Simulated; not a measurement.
With r²SCAN+D4 in a plane-wave PAW code, Ir in the fcc (Cu type) structure (Fm-3m) relaxes to a = 3.836 Å. Ir has 12 nearest neighbours from 2.71 Å (cuboctahedral).

Electronic character: metallic (no gap).

Measured, for comparison: a (Å) 3.831 [static lattice; 0 K; as given in Daniel Mejia-Rodriguez, S. B. Trickey, Physical review. B. (2018), arXiv:1807.09216] against 3.836. The calculation is for a static lattice.

The r²SCAN+D4 relaxation kept the symmetry of its start. No spin polarisation was allowed. The pairwise dispersion correction was not fitted to metals. Spin–orbit coupling is left out wherever it is not named.

Potentials: the earlier of the program's two PAW sets. The files were generated under PBE; for other functionals the program regenerates the frozen cores, and for LDA and PBEsol the local potential too.
